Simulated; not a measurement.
According to r²SCAN (plane waves, PAW), MnSi in the cubic phase (P2_13; Mn on 4a, Si on 4a) relaxes to a = 4.560 Å. Against the elements it lies at -0.33 eV/atom, with no fitted shifts.

Electronic character: metallic (no gap). The magnetic state found is ferromagnetic. The net moment is 1.01 μB per atom.

Bader charges are Mn +0.20, Si -0.20 e.

Measured, for comparison: ΔH_f (eV/atom) -0.41 [room temperature; 298 K; as given in Amanda Wang, Ryan Kingsbury, Matthew McDermott et al., Scientific Reports (2021), doi:10.1038/s41598-021-94550-5] against -0.33. The calculation is for a static lattice.

The cell was relaxed with r²SCAN under the symmetry of its start. Magnetic state: ferromagnetic, chosen from 4 collinear starts compared on coarse meshes (ties went to the first, and starts can fall back to one state), not a proven ground state. Textbook magnetic order: helical. Other orbital occupations within this spin state were not tried. For itinerant 3d metals, meta-GGAs of the SCAN family and hybrids are commonly reported to give too large moments. The references are the lowest solids computed at this level, not always the standard phases.

Potentials: the earlier of the program's two PAW sets. The files were generated under PBE; for other functionals the program regenerates the frozen cores, and for LDA and PBEsol the local potential too.
